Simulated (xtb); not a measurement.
xtb input (GFN1-xTB):

```bash
xtb mol.xyz --gfn 1 --sp --chrg 0 --uhf 0
```
mol.xyz:
```
10

C     -0.00170870    -0.66567344     0.81387215
C     -0.00719668     0.66934088     0.81082855
C      0.00705435    -0.78630365    -0.69668354
C      0.00060264     0.78315033    -0.70026163
H     -0.00295721    -1.40814764     1.60151577
H     -0.01456410     1.41536330     1.59507864
H     -0.87601309    -1.24870475    -1.14280492
H      0.89873399    -1.24138698    -1.13309362
H      0.88851889     1.24355459    -1.13875886
H     -0.88622818     1.23623681    -1.14847016
```

Output:

```
           -------------------------------------------------
          |                Calculation Setup                |
           -------------------------------------------------

           -------------------------------------------------
          |                 G F N 1 - x T B                 |
           -------------------------------------------------

        Reference                      10.1021/acs.jctc.7b00118
      * Hamiltonian:
        H0-scaling (s, p, d)           1.850000    2.250000    2.000000
        zeta-weighting                 0.000000
      * Dispersion:
        s8                             2.400000
        a1                             0.630000
        a2                             5.000000
        s9                             0.000000
      * Repulsion:
        kExp                           1.500000
        rExp                           1.000000
      * Coulomb:
        alpha                          2.000000
        third order                    atomic
        anisotropic                    false
      * Halogen bond correction:
        rad-scale                      1.300000
        damping                        0.440000

          ...................................................
          :                      SETUP                      :
          :.................................................:
          :  # basis functions                  28          :
          :  # atomic orbitals                  28          :
          :  # shells                           20          :
          :  # electrons                        22          :
          :  # halogen bonds                     0          :
          :  max. iterations                   250          :
          :  Hamiltonian                  GFN1-xTB          :
          :  restarted?                      false          :
          :  GBSA solvation                  false          :
          :  PC potential                    false          :
          :  electronic temp.          300.0000000     K    :
          :  accuracy                    1.0000000          :
          :  -> integral cutoff          0.2500000E+02      :
          :  -> integral neglect         0.1000000E-07      :
          :  -> SCF convergence          0.1000000E-05 Eh   :
          :  -> wf. convergence          0.2000000E-04 e    :
          :  Broyden damping             0.4000000          :
          :  net charge                          0          :
          :  unpaired electrons                  0          :
          ...................................................

 iter      E             dE          RMSdq      gap      omega  full diag
   1    -11.7962012 -0.117962E+02  0.870E+00    5.13       0.0  T
   2    -11.8107588 -0.145576E-01  0.524E+00    5.10       1.0  T
   3    -11.8110539 -0.295086E-03  0.412E-01    5.07       1.0  T
   4    -11.8117859 -0.732022E-03  0.138E-02    5.08       2.3  T
   5    -11.8117869 -0.102307E-05  0.887E-05    5.08     356.5  T
   6    -11.8117869 -0.623146E-11  0.436E-05    5.08     725.5  T
   7    -11.8117869 -0.233769E-11  0.762E-06    5.08    4149.8  T

   *** convergence criteria satisfied after 7 iterations ***

         #    Occupation            Energy/Eh            Energy/eV
      -------------------------------------------------------------
         1        2.0000           -0.6690182             -18.2049
       ...           ...                  ...                  ...
         5        2.0000           -0.5598585             -15.2345
         6        2.0000           -0.5561084             -15.1325
         7        2.0000           -0.5066364             -13.7863
         8        2.0000           -0.4943109             -13.4509
         9        2.0000           -0.4656702             -12.6715
        10        2.0000           -0.4567882             -12.4298
        11        2.0000           -0.4249941             -11.5647 (HOMO)
        12                         -0.2381594              -6.4806 (LUMO)
        13                         -0.1145326              -3.1166
        14                         -0.1133672              -3.0849
        15                         -0.0852947              -2.3210
        16                         -0.0838724              -2.2823
       ...                                ...                  ...
        28                          0.7500855              20.4109
      -------------------------------------------------------------
                  HL-Gap            0.1868347 Eh            5.0840 eV
             Fermi-level           -0.3315767 Eh           -9.0227 eV

 SCC (total)                   0 d,  0 h,  0 min,  0.010 sec
 SCC setup                      ...        0 min,  0.000 sec (  2.456%)
 Dispersion                     ...        0 min,  0.000 sec (  0.847%)
 classical contributions        ...        0 min,  0.000 sec (  0.402%)
 integral evaluation            ...        0 min,  0.002 sec ( 22.880%)
 iterations                     ...        0 min,  0.002 sec ( 23.361%)
 molecular gradient             ...        0 min,  0.004 sec ( 45.452%)
 printout                       ...        0 min,  0.000 sec (  4.333%)

         :::::::::::::::::::::::::::::::::::::::::::::::::::::
         ::                     SUMMARY                     ::
         :::::::::::::::::::::::::::::::::::::::::::::::::::::
         :: total energy             -11.631040629977 Eh    ::
         :: gradient norm              0.011169517379 Eh/a0 ::
         :: HOMO-LUMO gap              5.084031087381 eV    ::
         ::.................................................::
         :: SCC energy               -11.811786895584 Eh    ::
         :: -> electrostatic           0.000361357567 Eh    ::
         :: repulsion energy           0.183397036504 Eh    ::
         :: dispersion energy         -0.002650770898 Eh    ::
         :: halogen bond corr.         0.000000000000 Eh    ::
         :: add. restraining           0.000000000000 Eh    ::
         :: total charge              -0.000000000000 e     ::
         :::::::::::::::::::::::::::::::::::::::::::::::::::::

           -------------------------------------------------
          |                Property Printout                |
           -------------------------------------------------

    * Orbital Energies and Occupations

         #    Occupation            Energy/Eh            Energy/eV
      -------------------------------------------------------------
         1        2.0000           -0.6690182             -18.2049
         2        2.0000           -0.6206938             -16.8899
         3        2.0000           -0.6176071             -16.8059
         4        2.0000           -0.5707617             -15.5312
         5        2.0000           -0.5598585             -15.2345
         6        2.0000           -0.5561084             -15.1325
         7        2.0000           -0.5066364             -13.7863
         8        2.0000           -0.4943109             -13.4509
         9        2.0000           -0.4656702             -12.6715
        10        2.0000           -0.4567882             -12.4298
        11        2.0000           -0.4249941             -11.5647 (HOMO)
        12                         -0.2381594              -6.4806 (LUMO)
        13                         -0.1145326              -3.1166
        14                         -0.1133672              -3.0849
        15                         -0.0852947              -2.3210
        16                         -0.0838724              -2.2823
        17                         -0.0781882              -2.1276
        18                         -0.0436791              -1.1886
        19                          0.0058333               0.1587
Note: The following floating-point exceptions are signalling: IEEE_DENORMAL
normal termination of xtb
        20                          0.0431643               1.1746
        21                          0.1660087               4.5173
        22                          0.2173062               5.9132
       ...                                ...                  ...
        28                          0.7500855              20.4109
      -------------------------------------------------------------
                  HL-Gap            0.1868347 Eh            5.0840 eV
             Fermi-level           -0.3315767 Eh           -9.0227 eV

  Mulliken/CM5 charges         n(s)   n(p)   n(d)
     1C    -0.04387 -0.10243   1.070  2.974  0.000
     2C    -0.04387 -0.10243   1.070  2.974  0.000
     3C    -0.04357 -0.14620   1.028  3.015  0.000
     4C    -0.04357 -0.14620   1.028  3.015  0.000
     5H     0.02758  0.08139   0.972  0.000  0.000
     6H     0.02758  0.08139   0.972  0.000  0.000
     7H     0.02993  0.08362   0.970  0.000  0.000
     8H     0.02993  0.08362   0.970  0.000  0.000
     9H     0.02993  0.08362   0.970  0.000  0.000
    10H     0.02993  0.08362   0.970  0.000  0.000

Wiberg/Mayer (AO) data.
largest (>0.10) Wiberg bond orders for each atom

 ---------------------------------------------------------------------------
     #   Z sym  total        # sym  WBO       # sym  WBO       # sym  WBO
 ---------------------------------------------------------------------------
     1   6 C    3.987 --     2 C    1.932     3 C    1.021     5 H    0.975
     2   6 C    3.987 --     1 C    1.932     4 C    1.021     6 H    0.975
     3   6 C    3.995 --     1 C    1.021     4 C    0.997     7 H    0.974
                             8 H    0.974
     4   6 C    3.995 --     2 C    1.021     3 C    0.997    10 H    0.974
                             9 H    0.974
     5   1 H    1.001 --     1 C    0.975
     6   1 H    1.001 --     2 C    0.975
     7   1 H    1.006 --     3 C    0.974
     8   1 H    1.006 --     3 C    0.974
     9   1 H    1.006 --     4 C    0.974
    10   1 H    1.006 --     4 C    0.974
 ---------------------------------------------------------------------------

Topologies differ in total number of bonds
Writing topology from bond orders to xtbtopo.mol

 dipole moment from electron density (au)
     X       Y       Z
   0.0008  -0.0003  -0.1461  total (Debye):    0.371

           -------------------------------------------------
          | TOTAL ENERGY              -11.631040629977 Eh   |
          | GRADIENT NORM               0.011169517379 Eh/α |
          | HOMO-LUMO GAP               5.084031087381 eV   |
           -------------------------------------------------

------------------------------------------------------------------------
------------------------------------------------------------------------
 total:
 SCF:
```
